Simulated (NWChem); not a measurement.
# HBS (hydrogen boron sulfide): a chain of runs

We compute a geometry optimisation (B3PW91-D3(0)/SBKJC-VDZ), then the harmonic vibrations, then the charge distribution of HBS (hydrogen boron sulfide). 

The calculation is run with NWChem 7.3.0.

2 further runs of the same task are left out: 1 that didn't finish, 1 set aside as unsound or not needed.

**Measured values to compare with.**

From NIST CCCBDB, for the gas: dipole moment 1.3 D.

How close the calculation comes is told below.

### 1 The system as given

HBS: 3 atoms, total charge 0, spin state singlet. SMILES: `B=S`. All atoms were displaced at random from a relaxed shape. The run starts from this shape.

Bond lengths: B1–S2 1.663 Å, B1–H3 1.099 Å. Angles: S2–B1–H3 172.2°.

### 2 A structure relaxation at B3PW91-D3(0)/SBKJC-VDZ (core potential) (run 1)

File bhs.nw:

```
echo
start bhs
memory 2200 mb

geometry units angstrom noautosym noautoz
  B    -0.001153    0.005320    0.247918
  S     0.410684    0.146005   -1.356713
  H    -0.410362   -0.041129    1.267337
end

basis spherical
  * library "sbkjc vdz ecp"
end

ecp
  B library "sbkjc ecp"
  S library "sbkjc ecp"
end

dft
  xc b3pw91
  disp vdw 3
  grid fine
  mulliken
  print low
end

driver
  maxiter 60
  xyz bhs
end

task dft optimize
```

Run with:

```sh
$ nwchem bhs.nw > bhs.out
```

Standard output:

```text
[...]
 d= 0,ls=0.0,diis     1    -13.4690991722 -2.18D+01  1.02D-01  2.80D-01     0.1
[...]
         Total DFT energy =      -13.540630253886
[...]
@    0     -13.54063025  0.0D+00  0.05372  0.02556  0.00000  0.00000      0.5
[...]
         Total DFT energy =      -13.544943344603
[...]
@    1     -13.54511273 -4.5D-03  0.00391  0.00184  0.05604  0.11073      1.2
[...]
         Total DFT energy =      -13.545157145855
[...]
         Total DFT energy =      -13.545158920775
[...]
@    2     -13.54515892 -4.6D-05  0.00113  0.00051  0.00901  0.01756      1.7
[...]
 d= 0,ls=0.0,diis     3    -13.5451603445 -1.01D-10  6.59D-06  8.94D-09     1.9
         Total DFT energy =      -13.545160344484
      One electron energy =      -36.924009941760
           Coulomb energy =       18.735189599048
    Exchange-Corr. energy =       -3.552129639479
 Nuclear repulsion energy =        8.196319031152
    Dispersion correction =       -0.000529393444
[...]
      Total Density - Mulliken Population Analysis
     ---------------------------------------------
    Atom       Charge   Shell Charges
 -----------   ------   -------------------------------------------------------
    1 B    3     3.28   1.09  1.76  0.12  0.31
    2 S    6     5.91   1.58  3.30  0.27  0.75
    3 H    1     0.81   0.44  0.37
[...]
         Total DFT energy =    -13.545160344484
                         DFT ENERGY GRADIENTS
    atom               coordinates                        gradient
                 x          y          z           x          y          z
   1 B      -0.616471  -0.151218   2.036214    0.000173  -0.000010  -0.000247
   2 S       0.306269   0.065867  -0.954568   -0.000034   0.000013  -0.000019
   3 H      -1.277403  -0.304648   4.165725   -0.000139  -0.000003   0.000265
[...]
@    3     -13.54516034 -1.4D-06  0.00027  0.00014  0.00053  0.00096      2.0
[...]
      Optimization converged
[...]
@    3     -13.54516034 -1.4D-06  0.00027  0.00014  0.00053  0.00096      2.0
[...]
```

Run time: 2.5 s. Hardware: 1 thread of AMD EPYC 9R45 (Zen 5), shared host; peak memory 0.12 GiB.

The path in brief:

| step | energy from the first frame kept (eV) |
| --- | --- |
| 0 | 0.0000 |
| 1 | -0.1220 |
| 2 | -0.1232 |
| 3 | -0.1233 |

After the run. Bond lengths: B1–S2 1.660 Å, B1–H3 1.183 Å. Angles: S2–B1–H3 179.9°.

### 3 Vibrational wavenumbers at B3PW91-D3(0)/SBKJC-VDZ (core potential) (run 2)

File bhs.xyz:

```xyz
3
hydrogen boron sulfide
B     -0.326222    -0.080021     1.077518
S      0.162070     0.034855    -0.505136
H     -0.675972    -0.161213     2.204407
```

File bhs.nw:

```
start bhs
title "hydrogen boron sulfide"
memory stack 880 mb heap 220 mb global 1100 mb
geometry units angstroms noautoz
   load format xyz bhs.xyz
end
basis spherical
   * library "sbkjc vdz ecp"
end
ecp
   B library "sbkjc ecp"
   S library "sbkjc ecp"
end
dft
   xc b3pw91
   disp vdw 3
   grid fine
   mulliken
   print low
end
freq
   temp 2 298.15 373.15
end
task dft freq
```

Run with:

```sh
$ nwchem bhs.nw > bhs.out
```

Standard output:

```text
[...]
 Group name             C4v
[...]
 d= 0,ls=0.0,diis     1    -13.4721138678 -2.17D+01  1.02D-01  2.82D-01     0.2
[...]
 d= 0,ls=0.0,diis     7    -13.5451604422 -7.32D-09  8.50D-07  2.58D-10     0.9
         Total DFT energy =      -13.545160442163
      One electron energy =      -36.923985984543
           Coulomb energy =       18.735155147586
    Exchange-Corr. energy =       -3.552121382625
 Nuclear repulsion energy =        8.196321170634
    Dispersion correction =       -0.000529393214
[...]
      Total Density - Mulliken Population Analysis
     ---------------------------------------------
    Atom       Charge   Shell Charges
 -----------   ------   -------------------------------------------------------
    1 B    3     3.28   1.09  1.76  0.12  0.31
    2 S    6     5.91   1.58  3.30  0.27  0.75
    3 H    1     0.81   0.44  0.37
[...]
 Zero-Point correction to Energy  =    7.604 kcal/mol  (  0.012118 au)
 Thermal correction to Energy     =    9.790 kcal/mol  (  0.015601 au)
 Thermal correction to Enthalpy   =   10.531 kcal/mol  (  0.016783 au)
 Total Entropy                    =   53.621 cal/mol-K
   - Translational                =   38.368 cal/mol-K (mol. weight =  43.9892)
   - Rotational                   =   14.058 cal/mol-K (symmetry #  =        1)
   - Vibrational                  =    1.196 cal/mol-K
 Cv (constant volume heat capacity) =    7.721 cal/mol-K
   - Translational                  =    2.979 cal/mol-K
   - Rotational                     =    1.986 cal/mol-K
   - Vibrational                    =    2.756 cal/mol-K
[...]
 Normal Eigenvalue ||           Projected Infra Red Intensities
  Mode   [cm**-1]  || [atomic units] [(debye/angs)**2] [(KM/mol)] [arbitrary]
 ------ ---------- || -------------- ----------------- ---------- -----------
    1       -0.000 ||    0.004653           0.107         4.536       5.298
    2       -0.000 ||    0.004653           0.107         4.536       5.298
    3        0.000 ||    0.001669           0.039         1.627       1.901
    4        0.000 ||    0.001669           0.039         1.627       1.901
    5        0.000 ||    0.000000           0.000         0.000       0.000
    6      699.759 ||    0.003006           0.069         2.930       3.422
    7      699.759 ||    0.003006           0.069         2.930       3.422
    8     1115.118 ||    0.046659           1.076        45.486      53.123
    9     2807.166 ||    0.013734           0.317        13.389      15.636
 ----------------------------------------------------------------------------
[...]
```

Wall time 6 s (1 thread of AMD EPYC 9R45 (Zen 5), shared host); peak memory 0.13 GiB.

### 4 The charge distribution at B3PW91-D3(0)/SBKJC-VDZ (core potential) (run 3)

File bhs.nw:

```
start bhs
memory 2200 mb

geometry units bohr noautosym noautoz
  B  -0.61647054 -0.15121840  2.03621418
  S   0.30626854  0.06586673 -0.95456822
  H  -1.27740268 -0.30464838  4.16572554
end

basis spherical
  * library "sbkjc vdz ecp"
end

ecp
  B library "sbkjc ecp"
  S library "sbkjc ecp"
end

dft
  xc b3pw91
  disp vdw 3
  grid fine
  mulliken
  noprint "final vectors analysis"
end

property
  dipole
  mulliken
  quadrupole
  moldenfile
  molden_norm janpa
end

task dft property
```

Run with:

```sh
$ nwchem bhs.nw > bhs.out
```

Standard output:

```text
[...]
          Wavefunction type:  closed shell.
          No. of atoms     :     3
          No. of electrons :    10
[...]
          Charge           :     0
          Spin multiplicity:     1
[...]
          AO basis - number of functions:    18
[...]
              XC Information
              --------------
                       B3PW91 Method XC Functional
                     Hartree-Fock (Exact) Exchange  0.200
                        Slater Exchange Functional  0.800 local
                    Becke 1988 Exchange Functional  0.720 non-local
                Perdew 1991 Correlation Functional  0.810 non-local
            Perdew 1991 LDA Correlation Functional  1.000 local
[...]
 d= 0,ls=0.0,diis     1    -13.4721135728 -2.17D+01  1.02D-01  2.82D-01     0.1
[...]
 d= 0,ls=0.0,diis     7    -13.5451603479 -7.31D-09  8.51D-07  2.60D-10     0.4
         Total DFT energy =      -13.545160347924
      One electron energy =      -36.923981405986
           Coulomb energy =       18.735152890721
    Exchange-Corr. energy =       -3.552120890625
 Nuclear repulsion energy =        8.196318451503
    Dispersion correction =       -0.000529393537
[...]
      Total Density - Mulliken Population Analysis
     ---------------------------------------------
    Atom       Charge   Shell Charges
 -----------   ------   -------------------------------------------------------
    1 B    3     3.28   1.09  1.76  0.12  0.31
    2 S    6     5.91   1.58  3.30  0.27  0.75
    3 H    1     0.81   0.44  0.37
[...]
   Dipole moment        2.0328421428 Debye(s)
             DMX       -0.5986463288 DMXEFC        0.0000000000
             DMY       -0.1403976059 DMYEFC        0.0000000000
             DMZ        1.9376166450 DMZEFC        0.0000000000
   -EFC- dipole         0.0000000000 DEBYE(S)
   Total dipole         2.0328421428 DEBYE(S)
[...]
```

Wall time 0.9 s (1 thread of AMD EPYC 9R45 (Zen 5), shared host); peak memory 0.12 GiB.

Atomic charges (e):

| atom | Löwdin |
| --- | --- |
| B1 | -0.180 |
| S2 | +0.070 |
| H3 | +0.100 |

### 5 Summary of results

```
                                                                                quantity             value
                                  run 1, B3PW91-D3(0)/SBKJC-VDZ: total energy at the end      -13.54516 Eh
                                        run 1, B3PW91-D3(0)/SBKJC-VDZ: dispersion energy      -1.39 kJ/mol
                               run 2, B3PW91-D3(0)/SBKJC-VDZ: lowest harmonic wavenumber          700 cm⁻¹
                              run 2, B3PW91-D3(0)/SBKJC-VDZ: highest harmonic wavenumber         2807 cm⁻¹
                                        run 2, B3PW91-D3(0)/SBKJC-VDZ: zero-point energy       31.8 kJ/mol
run 2, B3PW91-D3(0)/SBKJC-VDZ: ideal-gas entropy at 298.15 K (symmetry number 1 as used)  51.5 cal/(mol K)
                                            run 3, B3PW91-D3(0)/SBKJC-VDZ: dipole moment            2.03 D
```

The optimisation (run 1, B3PW91-D3(0)/SBKJC-VDZ) took 4 steps and changed the energy by -0.123 eV. Mulliken charges (run 1, B3PW91-D3(0)/SBKJC-VDZ) run from -0.28 on B1 to +0.19 on H3. All 4 modes (run 2, B3PW91-D3(0)/SBKJC-VDZ) are real, so the shape is a minimum at this level. Mulliken charges (run 2, B3PW91-D3(0)/SBKJC-VDZ) run from -0.28 on B1 to +0.19 on H3; they depend strongly on the basis. Experiment gives 1.30 D for the dipole moment (NIST CCCBDB), so the computed value is 0.73 D (56 %) too high.
